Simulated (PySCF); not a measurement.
# Tetrafluoroethylene (C₂F₄): NMR shifts at several levels of theory

How much do the NMR shifts of Tetrafluoroethylene (C₂F₄) (`FC(F)=C(F)F`) depend on the level of theory, and what does each level cost?

The runs use PySCF 2.14.0, with density-fitted response routines of our own; the level of theory stands in each step. All values are computed, except where a source is named. Atoms are numbered from 0 throughout.

**The experiment to reproduce.**

M. E. Harding, PhD thesis, Mainz 2008 (Harding, Lenhart, Auer, Gauss, JCP 2008, 128, 244111) reports, for the gas: 19F shielding of F0, F2, F4, F5 330.4 ppm.

How close the calculation comes is told below.

## 1. The molecule as given

6 atoms, charge 0, multiplicity 1; geometry from: MMFF94s.

Bonds of the start (Å): F0–C1 1.35, C1–F2 1.35, C1–C3 1.33, C3–F4 1.35, C3–F5 1.35.

## 2. Optimising the geometry at PBE0-D3(BJ)/def2-SVP

What the job is given:

```
{"job": {"xc": "PBE0", "basis": "def2-SVP", "d3": "d3bj", "grid": 1, "kind": "geom"}, "charge": 0, "multiplicity": 1}
F     -1.303236    -0.000629     1.213068
C     -0.665784    -0.021670     0.023260
F     -1.381916    -0.086767    -1.119258
C      0.665784     0.021670    -0.023260
F      1.303236     0.000629    -1.213068
F      1.381916     0.086766     1.119258
```

Command:

```console
$ OMP_NUM_THREADS=1 python probes_run.py task.json out
```

This one command runs all jobs of the session in turn.

Standard output:

```text
step   0  E = -474.68386399  max force = 0.042378
step   1  E = -474.67649844  max force = 0.056261
step   2  E = -474.68893585  max force = 0.025903
step   3  E = -474.69396897  max force = 0.014826
step   4  E = -474.69381450  max force = 0.013718
step   5  E = -474.69502766  max force = 0.002575
step   6  E = -474.69504448  max force = 0.000716
step   7  E = -474.69504493  max force = 0.000320
optimisation converged
```

Run time: 24 s. Hardware: 1 thread, shared host.

The steps of the relaxation: (the energy doesn't fall at every step)

| step | energy from step 0 (eV) | largest force component (eV/Å) |
| --- | --- | --- |
| 0 | 0.0000 | 2.1792 |
| 1 | 0.2004 | 2.8931 |
| 2 | -0.1380 | 1.3320 |
| 3 | -0.2750 | 0.7624 |
| 4 | -0.2708 | 0.7054 |
| 5 | -0.3038 | 0.1324 |
| 6 | -0.3042 | 0.0368 |
| 7 | -0.3042 | 0.0165 |

Distances of close pairs at the start and the end, largest changes first:

| bond | before (Å) | after (Å) | change (Å) |
| --- | --- | --- | --- |
| C3–F5 | 1.350 | 1.308 | -0.042 |
| C1–F2 | 1.350 | 1.308 | -0.042 |
| F0–C1 | 1.350 | 1.308 | -0.042 |
| C3–F4 | 1.350 | 1.308 | -0.041 |
| C1–C3 | 1.333 | 1.329 | -0.004 |

The final coordinates are the input of the step that follows.

| at the end point | value |
| --- | --- |
| point group (found at 0.08 Å tolerance) | D2h |
| rotational constants (GHz, main isotopes) | 5.541, 3.255, 2.051 |
| dipole moment (D) | 0.00 |

## 3. Nuclear shieldings: PBE0/STO-3G

What the job is given:

```
{"job": {"kind": "nmr", "xc": "PBE0", "basis": "STO-3G", "pop": true}, "charge": 0, "multiplicity": 1}
F     -1.385790    -0.092987    -1.084786
C     -0.154905    -0.034443    -0.645164
F      0.744364    -0.049154    -1.595165
C      0.154428     0.034498     0.645399
F      1.385972     0.092786     1.083587
F     -0.744069     0.049299     1.596128
```

Level: GIAO PBE0/STO-3G NMR shielding, non-relativistic, gas phase.

Standard output:

```text
coarse grid: 6520 points
cycle   1  E = -468.2824107851  dE =  1.338e+00  |g| = 6.975e-01  |ddm| = 3.654e+00
cycle   2  E = -468.2348119192  dE =  4.760e-02  |g| = 8.661e-01  |ddm| = 1.972e+00
cycle   3  E = -468.4446837797  dE = -2.099e-01  |g| = 8.196e-03  |ddm| = 1.045e+00
cycle   4  E = -468.4447168807  dE = -3.310e-05  |g| = 1.161e-03  |ddm| = 1.894e-02
cycle   5  E = -468.4447173302  dE = -4.495e-07  |g| = 1.950e-04  |ddm| = 1.829e-03
final grid: 68832 points
cycle   6  E = -468.3883690858  dE = -1.263e-06  |g| = 1.416e-03  |ddm| = 4.881e-03
cycle   7  E = -468.3883690211  dE =  6.475e-08  |g| = 1.499e-03  |ddm| = 3.631e-03
cycle   8  E = -468.3883696937  dE = -6.726e-07  |g| = 9.618e-05  |ddm| = 1.958e-03
cycle   9  E = -468.3883696971  dE = -3.360e-09  |g| = 2.554e-05  |ddm| = 2.111e-04
cycle  10  E = -468.3883696973  dE = -2.673e-10  |g| = 2.575e-06  |ddm| = 4.875e-05
converged SCF energy = -468.3883696973

GIAO shielding tensors (ppm)
atom      isotropic    diamagn.    paramagn.     s11        s22        s33       span
  0 F      375.844     452.607     -76.763    285.813    376.151    465.567    179.754
  1 C      122.149     260.015    -137.865    104.926    113.046    148.476     43.549
  2 F      375.915     452.614     -76.699    285.768    376.240    465.737    179.969
  3 C      122.145     260.016    -137.871    104.924    113.045    148.466     43.541
  4 F      375.856     452.612     -76.756    285.910    376.194    465.463    179.554
  5 F      375.913     452.610     -76.697    285.782    376.191    465.766    179.984
```

Run time: 2.2 s. Hardware: 1 thread, shared host.

Shifts follow as δ = σ(reference) − σ, with reference shieldings (ppm) from runs at the same level and on the same kind of geometry: 13C TMS 234.7, 19F CFCl3 304.4. The references are single molecules in the gas phase, so shifts against H2O, NH3, PH3, H3PO4 or CFCl3 are not on the usual liquid scales and can be off by tens of ppm. Atoms listed in one row are averaged.

| atoms | environment | σ (ppm) | δ (ppm) | measured |
| --- | --- | --- | --- | --- |
| C1, C3 | fully substituted alkene carbon | 122.1 | 112.5 | – |
| F0, F2, F4, F5 | vinylic fluorine | 375.9 | -71.5 | 330.4 (σ) |

Measured data from: gas, 300 K; M. E. Harding, PhD thesis, Mainz 2008 (Harding, Lenhart, Auer, Gauss, JCP 2008, 128, 244111). (σ) marks an absolute shielding.

The run also stored atomic charges by several schemes (e):

| atoms | Mulliken | IAO | Hirshfeld | ESP fit |
| --- | --- | --- | --- | --- |
| F0, F2, F4, F5 | -0.07 | -0.09 | -0.03 | -0.06 |
| C1, C3 | 0.14 | 0.18 | 0.06 | 0.11 |

Mayer bond orders: F0–C1 1.04, C1–F2 1.04, C1–C3 1.52, C3–F4 1.04, C3–F5 1.04.

## 4. Shielding tensors: PBE0/6-31G

The job, as its differences from that of step 3:

```diff
@@ -1,2 +1,2 @@
-{"job": {"kind": "nmr", "xc": "PBE0", "basis": "STO-3G", "pop": true}, "charge": 0, "multiplicity": 1}
+{"job": {"kind": "nmr", "xc": "PBE0", "basis": "6-31G", "pop": true}, "charge": 0, "multiplicity": 1}
 F     -1.385790    -0.092987    -1.084786
```

Level: GIAO PBE0/6-31G NMR shielding, non-relativistic, gas phase.

Standard output:

```text
coarse grid: 6520 points
cycle   1  E = -474.7736942187  dE =  1.335e+00  |g| = 8.383e-01  |ddm| = 2.657e+00
cycle   2  E = -474.5974695469  dE =  1.762e-01  |g| = 1.349e+00  |ddm| = 2.000e+00
cycle   3  E = -474.9144052719  dE = -3.169e-01  |g| = 1.532e-02  |ddm| = 1.165e+00
cycle   4  E = -474.9144626864  dE = -5.741e-05  |g| = 6.019e-03  |ddm| = 2.765e-02
cycle   5  E = -474.9144716409  dE = -8.955e-06  |g| = 4.853e-04  |ddm| = 6.075e-03
final grid: 68832 points
cycle   6  E = -474.9192437169  dE = -8.654e-06  |g| = 5.837e-03  |ddm| = 1.260e-02
cycle   7  E = -474.9192370157  dE =  6.701e-06  |g| = 8.697e-03  |ddm| = 1.170e-02
cycle   8  E = -474.9192501479  dE = -1.313e-05  |g| = 2.079e-04  |ddm| = 6.816e-03
cycle   9  E = -474.9192501588  dE = -1.089e-08  |g| = 3.529e-05  |ddm| = 2.325e-04
cycle  10  E = -474.9192501589  dE = -1.104e-10  |g| = 2.410e-05  |ddm| = 5.132e-05
converged SCF energy = -474.9192501589

GIAO shielding tensors (ppm)
atom      isotropic    diamagn.    paramagn.     s11        s22        s33       span
  0 F      317.302     472.286    -154.983    298.053    308.773    345.081     47.028
  1 C       57.193     249.486    -192.294     27.893     54.984     88.701     60.808
  2 F      317.361     472.286    -154.925    297.982    308.879    345.221     47.240
  3 C       57.187     249.492    -192.304     27.883     54.989     88.690     60.806
  4 F      317.328     472.284    -154.956    298.110    308.618    345.255     47.145
  5 F      317.379     472.285    -154.906    297.960    308.982    345.196     47.237
```

Run time: 4.2 s. Hardware: 1 thread, shared host.

Key values: δ C1 142.3, F0 -140.0 ppm (means over like atoms).

## 5. Nuclear shieldings: PBE0/6-31G*

The job, as its differences from that of step 4:

```diff
@@ -1,2 +1,2 @@
-{"job": {"kind": "nmr", "xc": "PBE0", "basis": "6-31G", "pop": true}, "charge": 0, "multiplicity": 1}
+{"job": {"kind": "nmr", "xc": "PBE0", "basis": "6-31G*", "pop": true}, "charge": 0, "multiplicity": 1}
 F     -1.385790    -0.092987    -1.084786
```

Method: GIAO PBE0/6-31G* NMR shielding, non-relativistic, gas phase.

Standard output:

```text
coarse grid: 6520 points
cycle   1  E = -474.9211687002  dE =  1.171e+00  |g| = 8.364e-01  |ddm| = 2.683e+00
cycle   2  E = -474.7763762384  dE =  1.448e-01  |g| = 1.268e+00  |ddm| = 1.259e+00
cycle   3  E = -475.0374963740  dE = -2.611e-01  |g| = 3.876e-02  |ddm| = 8.128e-01
cycle   4  E = -475.0377574050  dE = -2.610e-04  |g| = 5.089e-03  |ddm| = 2.398e-02
cycle   5  E = -475.0377619225  dE = -4.518e-06  |g| = 8.673e-04  |ddm| = 3.119e-03
final grid: 68832 points
cycle   6  E = -475.0421924548  dE = -1.318e-05  |g| = 6.234e-03  |ddm| = 1.306e-02
cycle   7  E = -475.0421850938  dE =  7.361e-06  |g| = 9.289e-03  |ddm| = 9.724e-03
cycle   8  E = -475.0421994416  dE = -1.435e-05  |g| = 2.377e-04  |ddm| = 5.559e-03
cycle   9  E = -475.0421994536  dE = -1.200e-08  |g| = 5.580e-05  |ddm| = 2.240e-04
cycle  10  E = -475.0421994540  dE = -4.241e-10  |g| = 2.393e-05  |ddm| = 4.984e-05
converged SCF energy = -475.0421994540

GIAO shielding tensors (ppm)
atom      isotropic    diamagn.    paramagn.     s11        s22        s33       span
  0 F      331.677     471.113    -139.436    306.442    314.587    374.001     67.559
  1 C       56.723     248.871    -192.148     32.886     51.021     86.260     53.374
  2 F      331.712     471.111    -139.399    306.354    314.663    374.119     67.765
  3 C       56.719     248.876    -192.157     32.878     51.028     86.252     53.374
  4 F      331.708     471.114    -139.405    306.496    314.445    374.184     67.689
  5 F      331.730     471.110    -139.380    306.332    314.772    374.086     67.754
```

Wall time 6.1 s (1 thread, shared host).

In short: δ C1 137.4, F0 -132.8 ppm (means over like atoms).

## 6. Shielding tensors: PBE0/6-311+G(2d,p)

The job, as its differences from that of step 5:

```diff
@@ -1,2 +1,2 @@
-{"job": {"kind": "nmr", "xc": "PBE0", "basis": "6-31G*", "pop": true}, "charge": 0, "multiplicity": 1}
+{"job": {"kind": "nmr", "xc": "PBE0", "basis": "6-311+G(2d,p)", "pop": true}, "charge": 0, "multiplicity": 1}
 F     -1.385790    -0.092987    -1.084786
```

Level: GIAO PBE0/6-311+G(2d,p) NMR shielding, non-relativistic, gas phase.

Standard output:

```text
coarse grid: 6520 points
cycle   1  E = -475.0929772815  dE =  1.198e+00  |g| = 8.120e-01  |ddm| = 2.409e+00
cycle   2  E = -474.9594553706  dE =  1.335e-01  |g| = 1.250e+00  |ddm| = 9.322e-01
cycle   3  E = -475.1945185770  dE = -2.351e-01  |g| = 5.976e-02  |ddm| = 5.768e-01
cycle   4  E = -475.1949848670  dE = -4.663e-04  |g| = 1.299e-02  |ddm| = 4.143e-02
cycle   5  E = -475.1950079974  dE = -2.313e-05  |g| = 2.701e-03  |ddm| = 9.557e-03
cycle   6  E = -475.1950095726  dE = -1.575e-06  |g| = 2.856e-04  |ddm| = 2.376e-03
final grid: 68832 points
cycle   7  E = -475.2134723357  dE = -3.783e-05  |g| = 2.353e-03  |ddm| = 3.000e-02
cycle   8  E = -475.2134719329  dE =  4.028e-07  |g| = 2.956e-03  |ddm| = 3.160e-03
cycle   9  E = -475.2134734062  dE = -1.473e-06  |g| = 4.571e-04  |ddm| = 1.573e-03
cycle  10  E = -475.2134734317  dE = -2.552e-08  |g| = 9.714e-05  |ddm| = 2.816e-04
cycle  11  E = -475.2134734330  dE = -1.363e-09  |g| = 1.110e-05  |ddm| = 5.746e-05
cycle  12  E = -475.2134734330  dE = -6.025e-12  |g| = 8.218e-06  |ddm| = 1.262e-05
converged SCF energy = -475.2134734330

GIAO shielding tensors (ppm)
atom      isotropic    diamagn.    paramagn.     s11        s22        s33       span
  0 F      311.999     472.162    -160.164    287.629    289.292    359.075     71.446
  1 C       37.809     244.729    -206.920      9.538     33.538     70.352     60.815
  2 F      311.998     472.144    -160.146    287.647    289.155    359.193     71.546
  3 C       37.804     244.735    -206.930      9.528     33.544     70.341     60.813
  4 F      312.013     472.153    -160.140    287.464    289.319    359.256     71.793
  5 F      312.032     472.150    -160.118    287.782    289.160    359.155     71.373
```

It took 14 s on 1 thread, shared host.

Key values: δ C1 148.6, F0 -137.3 ppm (means over like atoms).

## 7. Shielding tensors: PBE0/def2-SVP

The job, as its differences from that of step 6:

```diff
@@ -1,2 +1,2 @@
-{"job": {"kind": "nmr", "xc": "PBE0", "basis": "6-311+G(2d,p)", "pop": true}, "charge": 0, "multiplicity": 1}
+{"job": {"kind": "nmr", "xc": "PBE0", "basis": "def2-SVP", "pop": true}, "charge": 0, "multiplicity": 1}
 F     -1.385790    -0.092987    -1.084786
```

With the program's defaults for keys left out, this is: GIAO PBE0/def2-SVP NMR shielding, non-relativistic, gas phase.

Standard output:

```text
coarse grid: 6520 points
cycle   1  E = -474.5158437732  dE =  1.133e+00  |g| = 8.422e-01  |ddm| = 2.793e+00
cycle   2  E = -474.3752948536  dE =  1.405e-01  |g| = 1.254e+00  |ddm| = 1.474e+00
cycle   3  E = -474.6340558477  dE = -2.588e-01  |g| = 5.110e-02  |ddm| = 9.236e-01
cycle   4  E = -474.6344529060  dE = -3.971e-04  |g| = 7.610e-03  |ddm| = 2.821e-02
cycle   5  E = -474.6344616000  dE = -8.694e-06  |g| = 1.737e-03  |ddm| = 6.442e-03
final grid: 68832 points
cycle   6  E = -474.6923630134  dE = -1.589e-05  |g| = 5.079e-03  |ddm| = 1.262e-02
cycle   7  E = -474.6923588702  dE =  4.143e-06  |g| = 7.244e-03  |ddm| = 8.872e-03
cycle   8  E = -474.6923679898  dE = -9.120e-06  |g| = 4.262e-04  |ddm| = 5.022e-03
cycle   9  E = -474.6923680224  dE = -3.263e-08  |g| = 3.523e-05  |ddm| = 3.835e-04
cycle  10  E = -474.6923680226  dE = -1.467e-10  |g| = 1.752e-05  |ddm| = 3.827e-05
converged SCF energy = -474.6923680226

GIAO shielding tensors (ppm)
atom      isotropic    diamagn.    paramagn.     s11        s22        s33       span
  0 F      333.573     469.795    -136.222    302.504    321.876    376.339     73.835
  1 C       51.293     252.626    -201.333     25.218     45.879     82.783     57.565
  2 F      333.590     469.794    -136.203    302.413    321.934    376.424     74.011
  3 C       51.289     252.631    -201.343     25.208     45.886     82.772     57.565
  4 F      333.595     469.797    -136.202    302.554    321.727    376.504     73.949
  5 F      333.618     469.792    -136.173    302.394    322.051    376.410     74.017
```

Run time: 5.7 s. Hardware: 1 thread, shared host.

Key values: δ C1 142.4, F0 -119.0 ppm (means over like atoms).

## 8. Shielding tensors: PBE0/def2-TZVP

The job, as its differences from that of step 7:

```diff
@@ -1,2 +1,2 @@
-{"job": {"kind": "nmr", "xc": "PBE0", "basis": "def2-SVP", "pop": true}, "charge": 0, "multiplicity": 1}
+{"job": {"kind": "nmr", "xc": "PBE0", "basis": "def2-TZVP", "pop": true}, "charge": 0, "multiplicity": 1}
 F     -1.385790    -0.092987    -1.084786
```

With the program's defaults for keys left out, this is: GIAO PBE0/def2-TZVP NMR shielding, non-relativistic, gas phase.

Standard output:

```text
coarse grid: 6520 points
cycle   1  E = -475.1562286287  dE =  1.185e+00  |g| = 8.214e-01  |ddm| = 2.409e+00
cycle   2  E = -475.0212899222  dE =  1.349e-01  |g| = 1.262e+00  |ddm| = 9.060e-01
cycle   3  E = -475.2583742440  dE = -2.371e-01  |g| = 5.689e-02  |ddm| = 5.678e-01
cycle   4  E = -475.2588135379  dE = -4.393e-04  |g| = 1.202e-02  |ddm| = 4.324e-02
cycle   5  E = -475.2588328968  dE = -1.936e-05  |g| = 2.592e-03  |ddm| = 9.949e-03
cycle   6  E = -475.2588343280  dE = -1.431e-06  |g| = 2.830e-04  |ddm| = 2.214e-03
final grid: 68832 points
cycle   7  E = -475.2660439129  dE = -6.071e-05  |g| = 2.558e-03  |ddm| = 3.889e-02
cycle   8  E = -475.2660436143  dE =  2.986e-07  |g| = 2.887e-03  |ddm| = 3.027e-03
cycle   9  E = -475.2660449984  dE = -1.384e-06  |g| = 5.992e-04  |ddm| = 1.528e-03
cycle  10  E = -475.2660450426  dE = -4.416e-08  |g| = 1.199e-04  |ddm| = 3.663e-04
cycle  11  E = -475.2660450447  dE = -2.134e-09  |g| = 1.126e-05  |ddm| = 8.468e-05
cycle  12  E = -475.2660450447  dE = -7.049e-12  |g| = 8.275e-06  |ddm| = 1.275e-05
converged SCF energy = -475.2660450447

GIAO shielding tensors (ppm)
atom      isotropic    diamagn.    paramagn.     s11        s22        s33       span
  0 F      314.334     467.207    -152.873    291.544    292.167    359.291     67.747
  1 C       36.797     252.829    -216.032     10.088     31.302     69.001     58.912
  2 F      314.339     467.215    -152.876    291.572    292.043    359.402     67.830
  3 C       36.793     252.833    -216.040     10.079     31.309     68.991     58.912
  4 F      314.356     467.207    -152.851    291.387    292.201    359.478     68.091
  5 F      314.373     467.210    -152.837    291.704    292.041    359.375     67.671
```

Wall time 18 s (1 thread, shared host).

In short: δ C1 149.9, F0 -135.5 ppm (means over like atoms).

## 9. Run by run: NMR shifts

Shifts (ppm), means over like atoms, with basis size and wall time:

| run | C1 | F0 | functions | time |
| --- | --- | --- | --- | --- |
| PBE0/STO-3G | 112.5 | -71.5 | 30 | 2.2 s |
| PBE0/6-31G | 142.3 | -140.0 | 54 | 4.2 s |
| PBE0/6-31G* | 137.4 | -132.8 | 84 | 6.1 s |
| PBE0/6-311+G(2d,p) | 148.6 | -137.3 | 162 | 14 s |
| PBE0/def2-SVP | 142.4 | -119.0 | 84 | 5.7 s |
| PBE0/def2-TZVP | 149.9 | -135.5 | 186 | 18 s |

## 10. What came out

| quantity | value |
| --- | --- |
| point group | D2h |
| rotational constants (main isotopes) | 5.54, 3.26, 2.05 GHz |
| 13C shifts against TMS (PBE0/STO-3G, means over atoms taken as alike) | 112.5 ppm |
| 19F shifts against CFCl3 (PBE0/STO-3G, means over atoms taken as alike) | -71.5 ppm |
| measured, and computed on the same scale | F0 σ 330.4, 375.9 ppm |
| range of the shift of F0 | -140.0 to -71.5 ppm |
| property runs in this session | 6, of which 0 failed and 1 gave unsound results |

In words: Single values in the summary come from the first run of each kind that ended normally (PBE0/STO-3G), which need not be the best level. A minimal basis gives no usable values, so read them as a test of settings alone. The optimisation took 7 steps and gained 0.304 eV; among the close pairs (by a distance rule), C3–F5 changed most, from 1.350 to 1.308 Å. At PBE0/STO-3G: The largest span, 180 ppm, is at F0, F2, F4, F5, where the paramagnetic term is -77 ppm. The one measured 19F shielding is missed by +45.5 ppm (computed less measured, unscaled). Vibration and temperature are missing from the calculation, so part of the miss against the measured shifts is not the functional's. Across the 6 runs the shift of F0 (with its like atoms) moves most, between -140.0 (PBE0/6-31G) and -71.5 ppm (PBE0/STO-3G). A minimal basis is unusable for shieldings, so that end is no result. For the one measured 19F shielding, PBE0/6-31G* misses least (1.3 ppm, 6.1 s) and PBE0/STO-3G most (45.5 ppm, 2.2 s). One molecule ranks no method: errors cancel, and vibration and temperature are missing from all runs.
